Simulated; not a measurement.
# CP (doublet): B3LYP, CAM-B3LYP over a scan of the distance C1–P2, 6-31G

How well do these functionals follow the top wave-function level for CP (doublet) over a scan of the distance C1–P2?

The runs use an electronic-structure code, Gaussian basis; 6-31G, all electrons in the functionals.

The runs, in order: B3LYP, CAM-B3LYP, at 1.232 Å; 1.390 Å; 1.550 Å; 1.739 Å; 1.908 Å; 2.111 Å; 2.487 Å; 2.796 Å; 3.417 Å; 4.226 Å; 5.365 Å.

26 further runs of the same task are left out: 10 for a known fault of the program, 13 that didn't finish, 3 set aside as unsound or not needed.

## (1) The system

The geometry derives from a PBE0/def2-TZVP stationary point (not a proven minimum). One bond is set to the value named and the two fragments are kept rigid.

2 atoms, charge 0, spin multiplicity 2.

Atoms are counted from 1 here; the program's logs count them from 0.

Bond lengths: C1–P2 1.550 Å.

Coordinates:

```xyz
2

C     0.0000    0.0000    0.0000
P     0.0000    0.0000    1.5497
```

No dispersion term is added. B3LYP takes the VWN-RPA correlation.

The geometry shown and the zero of energy belong to the point 1.550 Å. The yardstick, FCI, and other wave-function levels (R restricted, U unrestricted, valence and pair active spaces) come from earlier runs.

## (2) B3LYP, 1.232 Å

File in.yaml:

```yaml
crystal:
  periodic: [false, false, false]
  atoms:
    - {symbol: C, position_ang: [0.000000, 0.000000, 0.000000]}
    - {symbol: P, position_ang: [0.000000, 0.000000, 1.232000]}
basis:
  gaussian: {orbitals: 6-31G}
magnetization: {spin_polarized: true, initial_magnetization: 1}
hamiltonian: {xc: {name: B3LYP}}
```

Launch:

```console
dft run in.yaml --threads 1 --pin off --events-out ev --progress --plain --max-ram 2393MiB
```

Standard output:

```text
Functional definition: B3LYP
  name "B3LYP"
  cite "Stephens, Devlin, Chabalowski & Frisch, J. Phys. Chem. 98, 11623 (1994) doi:10.1021/j100096a001"
  cite "Becke, Phys. Rev. A 38, 3098 (1988) doi:10.1103/PhysRevA.38.3098"
  cite "Lee, Yang & Parr, Phys. Rev. B 37, 785 (1988) doi:10.1103/PhysRevB.37.785"
  cite "Vosko, Wilk & Nusair, Can. J. Phys. 58, 1200 (1980) doi:10.1139/p80-159"
  parameter a0 = 0.2
  parameter ax = 0.72
  parameter ac = 0.81
  exchange = (1 - a0 - ax)*slater_x + ax*b88_x + a0*exact_x
  correlation = (1 - ac)*vwn_rpa_c + ac*lyp_c
267 factors; integrals over basis functions are off by at most 7.6e-5 eV
mean field evaluation 1: about -10306.2581 eV, gradient 3.8e1 eV
mean field evaluation 2: about -10288.9927 eV, gradient 5.8e1 eV
mean field evaluation 4: about -10313.7523 eV, gradient 1.7e0 eV
mean field evaluation 8: about -10313.7820 eV, gradient 2.6e-2 eV
mean field -10313.78204804 eV, -379.0244993331 hartree, gradient 8.7e-6 eV, S^2 0.760841; 0 other end points of the search recorded, 0 dependent functions left out
reference -10313.78220893 eV, -379.0245052455 hartree; 11, 10 occupied and 11, 12 virtual orbitals, 267 factors
Total energy: -10313.78220893 eV, -379.0245052455 hartree
```

It took 0.33 s on 1 thread of AMD EPYC 9B14, shared host.

From the report: ⟨S²⟩ of the determinant 0.761 (pure doublet: 0.75).

## (3) B3LYP, 1.390 Å

in.yaml: that of step 2 with these lines changed.

```diff
@@ -4,3 +4,3 @@
     - {symbol: C, position_ang: [0.000000, 0.000000, 0.000000]}
-    - {symbol: P, position_ang: [0.000000, 0.000000, 1.232000]}
+    - {symbol: P, position_ang: [0.000000, 0.000000, 1.390000]}
 basis:
```

Same command.

Standard output, shortened:

```text
Functional definition: B3LYP
  name "B3LYP"
  cite "Stephens, Devlin, Chabalowski & Frisch, J. Phys. Chem. 98, 11623 (1994) doi:10.1021/j100096a001"
  cite "Becke, Phys. Rev. A 38, 3098 (1988) doi:10.1103/PhysRevA.38.3098"
  cite "Lee, Yang & Parr, Phys. Rev. B 37, 785 (1988) doi:10.1103/PhysRevB.37.785"
  cite "Vosko, Wilk & Nusair, Can. J. Phys. 58, 1200 (1980) doi:10.1139/p80-159"
[...]
267 factors; integrals over basis functions are off by at most 1.0e-4 eV
[...]
mean field -10318.58903156 eV, -379.2011527188 hartree, gradient 2.0e-5 eV, S^2 0.768976; 0 other end points of the search recorded, 0 dependent functions left out
reference -10318.58918678 eV, -379.2011584231 hartree; 11, 10 occupied and 11, 12 virtual orbitals, 267 factors
Total energy: -10318.58918678 eV, -379.2011584231 hartree
```

It took 0.33 s on 1 thread of AMD EPYC 9B14, shared host.

From the report: ⟨S²⟩ of the determinant 0.769 (pure doublet: 0.75).

## (4) B3LYP, 1.550 Å

in.yaml: that of step 3 with these lines changed.

```diff
@@ -4,3 +4,3 @@
     - {symbol: C, position_ang: [0.000000, 0.000000, 0.000000]}
-    - {symbol: P, position_ang: [0.000000, 0.000000, 1.390000]}
+    - {symbol: P, position_ang: [0.000000, 0.000000, 1.549700]}
 basis:
```

Same command.

Standard output, shortened:

```text
Functional definition: B3LYP
  name "B3LYP"
  cite "Stephens, Devlin, Chabalowski & Frisch, J. Phys. Chem. 98, 11623 (1994) doi:10.1021/j100096a001"
  cite "Becke, Phys. Rev. A 38, 3098 (1988) doi:10.1103/PhysRevA.38.3098"
  cite "Lee, Yang & Parr, Phys. Rev. B 37, 785 (1988) doi:10.1103/PhysRevB.37.785"
  cite "Vosko, Wilk & Nusair, Can. J. Phys. 58, 1200 (1980) doi:10.1139/p80-159"
[...]
267 factors; integrals over basis functions are off by at most 1.2e-4 eV
[...]
mean field -10320.05241849 eV, -379.2549311969 hartree, gradient 2.9e-5 eV, S^2 0.786812; 1 other end points of the search recorded, 0 dependent functions left out
reference -10320.05257120 eV, -379.2549368086 hartree; 11, 10 occupied and 11, 12 virtual orbitals, 267 factors
Total energy: -10320.05257120 eV, -379.2549368086 hartree
```

Wall time 0.36 s (1 thread of AMD EPYC 9B14, shared host).

From the report: ⟨S²⟩ of the determinant 0.787 (pure doublet: 0.75).

## (5) B3LYP, 1.739 Å

in.yaml: that of step 4 with these lines changed.

```diff
@@ -4,3 +4,3 @@
     - {symbol: C, position_ang: [0.000000, 0.000000, 0.000000]}
-    - {symbol: P, position_ang: [0.000000, 0.000000, 1.549700]}
+    - {symbol: P, position_ang: [0.000000, 0.000000, 1.739000]}
 basis:
```

Launched as before.

Standard output, shortened:

```text
Functional definition: B3LYP
  name "B3LYP"
  cite "Stephens, Devlin, Chabalowski & Frisch, J. Phys. Chem. 98, 11623 (1994) doi:10.1021/j100096a001"
  cite "Becke, Phys. Rev. A 38, 3098 (1988) doi:10.1103/PhysRevA.38.3098"
  cite "Lee, Yang & Parr, Phys. Rev. B 37, 785 (1988) doi:10.1103/PhysRevB.37.785"
  cite "Vosko, Wilk & Nusair, Can. J. Phys. 58, 1200 (1980) doi:10.1139/p80-159"
[...]
267 factors; integrals over basis functions are off by at most 1.2e-4 eV
[...]
mean field -10319.82728176 eV, -379.2466575746 hartree, gradient 1.7e-5 eV, S^2 0.873762; 5 other end points of the search recorded, 0 dependent functions left out
reference -10319.82743976 eV, -379.2466633808 hartree; 11, 10 occupied and 11, 12 virtual orbitals, 267 factors
Total energy: -10319.82743976 eV, -379.2466633808 hartree
```

Run time: 0.84 s. Hardware: 1 thread of AMD EPYC 9B14, shared host.

From the report: ⟨S²⟩ of the determinant 0.874 (pure doublet: 0.75).

From 1.550 Å: +5.2 kcal/mol.

## (6) B3LYP, 1.908 Å

in.yaml: that of step 5 with these lines changed.

```diff
@@ -4,3 +4,3 @@
     - {symbol: C, position_ang: [0.000000, 0.000000, 0.000000]}
-    - {symbol: P, position_ang: [0.000000, 0.000000, 1.739000]}
+    - {symbol: P, position_ang: [0.000000, 0.000000, 1.908000]}
 basis:
```

Launched as before.

Standard output, shortened:

```text
Functional definition: B3LYP
  name "B3LYP"
  cite "Stephens, Devlin, Chabalowski & Frisch, J. Phys. Chem. 98, 11623 (1994) doi:10.1021/j100096a001"
  cite "Becke, Phys. Rev. A 38, 3098 (1988) doi:10.1103/PhysRevA.38.3098"
  cite "Lee, Yang & Parr, Phys. Rev. B 37, 785 (1988) doi:10.1103/PhysRevB.37.785"
  cite "Vosko, Wilk & Nusair, Can. J. Phys. 58, 1200 (1980) doi:10.1139/p80-159"
[...]
267 factors; integrals over basis functions are off by at most 1.3e-4 eV
[...]
mean field -10319.00088973 eV, -379.2162882274 hartree, gradient 2.8e-6 eV, S^2 0.791313; 8 other end points of the search recorded, 0 dependent functions left out
reference -10319.00105848 eV, -379.2162944292 hartree; 11, 10 occupied and 11, 12 virtual orbitals, 267 factors
Total energy: -10319.00105848 eV, -379.2162944292 hartree
```

Wall time 1.3 s (1 thread of AMD EPYC 9B14, shared host).

From the report: ⟨S²⟩ of the determinant 0.791 (pure doublet: 0.75).

From 1.550 Å: +24.2 kcal/mol.

## (7) B3LYP, 2.111 Å

in.yaml: that of step 6 with these lines changed.

```diff
@@ -4,3 +4,3 @@
     - {symbol: C, position_ang: [0.000000, 0.000000, 0.000000]}
-    - {symbol: P, position_ang: [0.000000, 0.000000, 1.908000]}
+    - {symbol: P, position_ang: [0.000000, 0.000000, 2.111000]}
 basis:
```

Launched as before.

Standard output, shortened:

```text
Functional definition: B3LYP
  name "B3LYP"
  cite "Stephens, Devlin, Chabalowski & Frisch, J. Phys. Chem. 98, 11623 (1994) doi:10.1021/j100096a001"
  cite "Becke, Phys. Rev. A 38, 3098 (1988) doi:10.1103/PhysRevA.38.3098"
  cite "Lee, Yang & Parr, Phys. Rev. B 37, 785 (1988) doi:10.1103/PhysRevB.37.785"
  cite "Vosko, Wilk & Nusair, Can. J. Phys. 58, 1200 (1980) doi:10.1139/p80-159"
[...]
267 factors; integrals over basis functions are off by at most 1.4e-4 eV
[...]
mean field -10318.17752276 eV, -379.1860300496 hartree, gradient 9.4e-6 eV, S^2 1.116212; 7 other end points of the search recorded, 0 dependent functions left out
reference -10318.17769446 eV, -379.1860363593 hartree; 11, 10 occupied and 11, 12 virtual orbitals, 267 factors
Total energy: -10318.17769446 eV, -379.1860363593 hartree
```

Wall time 1.1 s (1 thread of AMD EPYC 9B14, shared host).

From the report: ⟨S²⟩ of the determinant 1.116 (pure doublet: 0.75).

From 1.550 Å: +43.2 kcal/mol.

## (8) B3LYP, 2.487 Å

in.yaml: that of step 7 with these lines changed.

```diff
@@ -4,3 +4,3 @@
     - {symbol: C, position_ang: [0.000000, 0.000000, 0.000000]}
-    - {symbol: P, position_ang: [0.000000, 0.000000, 2.111000]}
+    - {symbol: P, position_ang: [0.000000, 0.000000, 2.487000]}
 basis:
```

Same command.

Standard output, shortened:

```text
Functional definition: B3LYP
  name "B3LYP"
  cite "Stephens, Devlin, Chabalowski & Frisch, J. Phys. Chem. 98, 11623 (1994) doi:10.1021/j100096a001"
  cite "Becke, Phys. Rev. A 38, 3098 (1988) doi:10.1103/PhysRevA.38.3098"
  cite "Lee, Yang & Parr, Phys. Rev. B 37, 785 (1988) doi:10.1103/PhysRevB.37.785"
  cite "Vosko, Wilk & Nusair, Can. J. Phys. 58, 1200 (1980) doi:10.1139/p80-159"
[...]
267 factors; integrals over basis functions are off by at most 1.5e-4 eV
[...]
mean field -10316.98416513 eV, -379.1421749654 hartree, gradient 2.9e-6 eV, S^2 1.726509; 7 other end points of the search recorded, 0 dependent functions left out
reference -10316.98433841 eV, -379.1421813335 hartree; 11, 10 occupied and 11, 12 virtual orbitals, 267 factors
Total energy: -10316.98433841 eV, -379.1421813335 hartree
```

Wall time 1.3 s (1 thread of AMD EPYC 9B14, shared host).

From the report: ⟨S²⟩ of the determinant 1.727 (pure doublet: 0.75). The determinant is far from a pure spin state, so its energy mixes those of several spin states (harmless only where they are near-degenerate, as at dissociation).

From 1.550 Å: +70.8 kcal/mol.

## (9) B3LYP, 2.796 Å

in.yaml: that of step 8 with these lines changed.

```diff
@@ -4,3 +4,3 @@
     - {symbol: C, position_ang: [0.000000, 0.000000, 0.000000]}
-    - {symbol: P, position_ang: [0.000000, 0.000000, 2.487000]}
+    - {symbol: P, position_ang: [0.000000, 0.000000, 2.796000]}
 basis:
```

Same command.

Standard output, shortened:

```text
Functional definition: B3LYP
  name "B3LYP"
  cite "Stephens, Devlin, Chabalowski & Frisch, J. Phys. Chem. 98, 11623 (1994) doi:10.1021/j100096a001"
  cite "Becke, Phys. Rev. A 38, 3098 (1988) doi:10.1103/PhysRevA.38.3098"
  cite "Lee, Yang & Parr, Phys. Rev. B 37, 785 (1988) doi:10.1103/PhysRevB.37.785"
  cite "Vosko, Wilk & Nusair, Can. J. Phys. 58, 1200 (1980) doi:10.1139/p80-159"
[...]
267 factors; integrals over basis functions are off by at most 1.6e-4 eV
[...]
mean field -10316.41033250 eV, -379.1210870054 hartree, gradient 9.1e-7 eV, S^2 2.160577; 7 other end points of the search recorded, 0 dependent functions left out
reference -10316.41051118 eV, -379.1210935718 hartree; 11, 10 occupied and 11, 12 virtual orbitals, 267 factors
Total energy: -10316.41051118 eV, -379.1210935718 hartree
```

Run time: 1.3 s. Hardware: 1 thread of AMD EPYC 9B14, shared host.

From the report: ⟨S²⟩ of the determinant 2.161 (pure doublet: 0.75). The determinant is far from a pure spin state, so its energy mixes those of several spin states (harmless only where they are near-degenerate, as at dissociation).

From 1.550 Å: +84.0 kcal/mol.

## (10) B3LYP, 3.417 Å

in.yaml: that of step 9 with these lines changed.

```diff
@@ -4,3 +4,3 @@
     - {symbol: C, position_ang: [0.000000, 0.000000, 0.000000]}
-    - {symbol: P, position_ang: [0.000000, 0.000000, 2.796000]}
+    - {symbol: P, position_ang: [0.000000, 0.000000, 3.417000]}
 basis:
```

Same command.

Standard output, shortened:

```text
Functional definition: B3LYP
  name "B3LYP"
  cite "Stephens, Devlin, Chabalowski & Frisch, J. Phys. Chem. 98, 11623 (1994) doi:10.1021/j100096a001"
  cite "Becke, Phys. Rev. A 38, 3098 (1988) doi:10.1103/PhysRevA.38.3098"
  cite "Lee, Yang & Parr, Phys. Rev. B 37, 785 (1988) doi:10.1103/PhysRevB.37.785"
  cite "Vosko, Wilk & Nusair, Can. J. Phys. 58, 1200 (1980) doi:10.1139/p80-159"
[...]
267 factors; integrals over basis functions are off by at most 1.7e-4 eV
[...]
mean field -10315.97123270 eV, -379.1049503851 hartree, gradient 4.2e-6 eV, S^2 2.611370; 8 other end points of the search recorded, 0 dependent functions left out
reference -10315.97142729 eV, -379.1049575363 hartree; 11, 10 occupied and 11, 12 virtual orbitals, 267 factors
Total energy: -10315.97142729 eV, -379.1049575363 hartree
```

Run time: 2.2 s. Hardware: 1 thread of AMD EPYC 9B14, shared host.

From the report: ⟨S²⟩ of the determinant 2.611 (pure doublet: 0.75). The determinant is far from a pure spin state, so its energy mixes those of several spin states (harmless only where they are near-degenerate, as at dissociation).

From 1.550 Å: +94.1 kcal/mol.

## (11) B3LYP, 4.226 Å

in.yaml: that of step 10 with these lines changed.

```diff
@@ -4,3 +4,3 @@
     - {symbol: C, position_ang: [0.000000, 0.000000, 0.000000]}
-    - {symbol: P, position_ang: [0.000000, 0.000000, 3.417000]}
+    - {symbol: P, position_ang: [0.000000, 0.000000, 4.226000]}
 basis:
```

The command is unchanged.

Standard output, shortened:

```text
Functional definition: B3LYP
  name "B3LYP"
  cite "Stephens, Devlin, Chabalowski & Frisch, J. Phys. Chem. 98, 11623 (1994) doi:10.1021/j100096a001"
  cite "Becke, Phys. Rev. A 38, 3098 (1988) doi:10.1103/PhysRevA.38.3098"
  cite "Lee, Yang & Parr, Phys. Rev. B 37, 785 (1988) doi:10.1103/PhysRevB.37.785"
  cite "Vosko, Wilk & Nusair, Can. J. Phys. 58, 1200 (1980) doi:10.1139/p80-159"
[...]
267 factors; integrals over basis functions are off by at most 2.6e-4 eV
[...]
mean field -10315.84084391 eV, -379.1001586856 hartree, gradient 5.2e-6 eV, S^2 2.733246; 1 other end points of the search recorded, 0 dependent functions left out
reference -10315.84104848 eV, -379.1001662035 hartree; 11, 10 occupied and 11, 12 virtual orbitals, 267 factors
Total energy: -10315.84104848 eV, -379.1001662035 hartree
```

It took 0.6 s on 1 thread of AMD EPYC 9B14, shared host.

From the report: ⟨S²⟩ of the determinant 2.733 (pure doublet: 0.75). The determinant is far from a pure spin state, so its energy mixes those of several spin states (harmless only where they are near-degenerate, as at dissociation).

From 1.550 Å: +97.1 kcal/mol.

## (12) B3LYP, 5.365 Å

in.yaml: that of step 11 with these lines changed.

```diff
@@ -4,3 +4,3 @@
     - {symbol: C, position_ang: [0.000000, 0.000000, 0.000000]}
-    - {symbol: P, position_ang: [0.000000, 0.000000, 4.226000]}
+    - {symbol: P, position_ang: [0.000000, 0.000000, 5.365000]}
 basis:
```

The command is unchanged.

Standard output, shortened:

```text
Functional definition: B3LYP
  name "B3LYP"
  cite "Stephens, Devlin, Chabalowski & Frisch, J. Phys. Chem. 98, 11623 (1994) doi:10.1021/j100096a001"
  cite "Becke, Phys. Rev. A 38, 3098 (1988) doi:10.1103/PhysRevA.38.3098"
  cite "Lee, Yang & Parr, Phys. Rev. B 37, 785 (1988) doi:10.1103/PhysRevB.37.785"
  cite "Vosko, Wilk & Nusair, Can. J. Phys. 58, 1200 (1980) doi:10.1139/p80-159"
[...]
267 factors; integrals over basis functions are off by at most 1.8e-4 eV
[...]
mean field -10315.81080558 eV, -379.0990547974 hartree, gradient 1.7e-6 eV, S^2 2.750682; 6 other end points of the search recorded, 0 dependent functions left out
reference -10315.81102711 eV, -379.0990629385 hartree; 11, 10 occupied and 11, 12 virtual orbitals, 267 factors
Total energy: -10315.81102711 eV, -379.0990629385 hartree
```

It took 3.2 s on 1 thread of AMD EPYC 9B14, shared host.

From the report: ⟨S²⟩ of the determinant 2.751 (pure doublet: 0.75). The determinant is far from a pure spin state, so its energy mixes those of several spin states (harmless only where they are near-degenerate, as at dissociation).

From 1.550 Å: +97.8 kcal/mol.

## (13) CAM-B3LYP, 1.232 Å

File in.yaml:

```yaml
crystal:
  periodic: [false, false, false]
  atoms:
    - {symbol: C, position_ang: [0.000000, 0.000000, 0.000000]}
    - {symbol: P, position_ang: [0.000000, 0.000000, 1.232000]}
basis:
  gaussian: {orbitals: 6-31G}
magnetization: {spin_polarized: true, initial_magnetization: 1}
hamiltonian: {xc: {name: CAM-B3LYP}}
```

Launched as before.

Standard output, shortened:

```text
Functional definition: CAM-B3LYP
  name "CAM-B3LYP"
  cite "Yanai, Tew & Handy, Chem. Phys. Lett. 393, 51 (2004) doi:10.1016/j.cplett.2004.06.011"
  cite "Iikura, Tsuneda, Yanai & Hirao, J. Chem. Phys. 115, 3540 (2001) doi:10.1063/1.1383587"
  cite "Becke, Phys. Rev. A 38, 3098 (1988) doi:10.1103/PhysRevA.38.3098"
  cite "Lee, Yang & Parr, Phys. Rev. B 37, 785 (1988) doi:10.1103/PhysRevB.37.785"
  cite "Vosko, Wilk & Nusair, Can. J. Phys. 58, 1200 (1980) doi:10.1139/p80-159"
[...]
  # Exact exchange under (alpha + beta erf(omega r))/r, Becke's under what is left of 1/r.
[...]
267 factors; integrals over basis functions are off by at most 7.6e-5 eV
94 factors; integrals over basis functions are off by at most 5.2e-6 eV
[...]
mean field -10312.81650888 eV, -378.9890164231 hartree, gradient 3.9e-5 eV, S^2 0.763867; 0 other end points of the search recorded, 0 dependent functions left out
reference -10312.81658739 eV, -378.9890193084 hartree; 11, 10 occupied and 11, 12 virtual orbitals, 267 factors
Total energy: -10312.81658739 eV, -378.9890193084 hartree
```

Run time: 0.39 s. Hardware: 1 thread of AMD EPYC 9B14, shared host.

From the report: ⟨S²⟩ of the determinant 0.764 (pure doublet: 0.75).

## (14) CAM-B3LYP, 1.390 Å

in.yaml: that of step 13 with these lines changed.

```diff
@@ -4,3 +4,3 @@
     - {symbol: C, position_ang: [0.000000, 0.000000, 0.000000]}
-    - {symbol: P, position_ang: [0.000000, 0.000000, 1.232000]}
+    - {symbol: P, position_ang: [0.000000, 0.000000, 1.390000]}
 basis:
```

Same command.

Standard output, shortened:

```text
Functional definition: CAM-B3LYP
  name "CAM-B3LYP"
  cite "Yanai, Tew & Handy, Chem. Phys. Lett. 393, 51 (2004) doi:10.1016/j.cplett.2004.06.011"
  cite "Iikura, Tsuneda, Yanai & Hirao, J. Chem. Phys. 115, 3540 (2001) doi:10.1063/1.1383587"
  cite "Becke, Phys. Rev. A 38, 3098 (1988) doi:10.1103/PhysRevA.38.3098"
  cite "Lee, Yang & Parr, Phys. Rev. B 37, 785 (1988) doi:10.1103/PhysRevB.37.785"
  cite "Vosko, Wilk & Nusair, Can. J. Phys. 58, 1200 (1980) doi:10.1139/p80-159"
[...]
  # Exact exchange under (alpha + beta erf(omega r))/r, Becke's under what is left of 1/r.
[...]
267 factors; integrals over basis functions are off by at most 1.0e-4 eV
94 factors; integrals over basis functions are off by at most 5.3e-6 eV
[...]
mean field -10317.51919799 eV, -379.1618370605 hartree, gradient 3.3e-5 eV, S^2 0.777798; 0 other end points of the search recorded, 0 dependent functions left out
reference -10317.51927387 eV, -379.1618398491 hartree; 11, 10 occupied and 11, 12 virtual orbitals, 267 factors
Total energy: -10317.51927387 eV, -379.1618398491 hartree
```

Run time: 0.39 s. Hardware: 1 thread of AMD EPYC 9B14, shared host.

From the report: ⟨S²⟩ of the determinant 0.778 (pure doublet: 0.75).

## (15) CAM-B3LYP, 1.550 Å

in.yaml: that of step 14 with these lines changed.

```diff
@@ -4,3 +4,3 @@
     - {symbol: C, position_ang: [0.000000, 0.000000, 0.000000]}
-    - {symbol: P, position_ang: [0.000000, 0.000000, 1.390000]}
+    - {symbol: P, position_ang: [0.000000, 0.000000, 1.549700]}
 basis:
```

Same command.

Standard output, shortened:

```text
Functional definition: CAM-B3LYP
  name "CAM-B3LYP"
  cite "Yanai, Tew & Handy, Chem. Phys. Lett. 393, 51 (2004) doi:10.1016/j.cplett.2004.06.011"
  cite "Iikura, Tsuneda, Yanai & Hirao, J. Chem. Phys. 115, 3540 (2001) doi:10.1063/1.1383587"
  cite "Becke, Phys. Rev. A 38, 3098 (1988) doi:10.1103/PhysRevA.38.3098"
  cite "Lee, Yang & Parr, Phys. Rev. B 37, 785 (1988) doi:10.1103/PhysRevB.37.785"
  cite "Vosko, Wilk & Nusair, Can. J. Phys. 58, 1200 (1980) doi:10.1139/p80-159"
[...]
  # Exact exchange under (alpha + beta erf(omega r))/r, Becke's under what is left of 1/r.
[...]
267 factors; integrals over basis functions are off by at most 1.2e-4 eV
94 factors; integrals over basis functions are off by at most 5.3e-6 eV
[...]
mean field -10318.87650186 eV, -379.2117170578 hartree, gradient 3.5e-5 eV, S^2 0.818176; 1 other end points of the search recorded, 0 dependent functions left out
reference -10318.87657639 eV, -379.2117197967 hartree; 11, 10 occupied and 11, 12 virtual orbitals, 267 factors
Total energy: -10318.87657639 eV, -379.2117197967 hartree
```

Wall time 0.42 s (1 thread of AMD EPYC 9B14, shared host).

From the report: ⟨S²⟩ of the determinant 0.818 (pure doublet: 0.75).

[end of part 1 of 2]
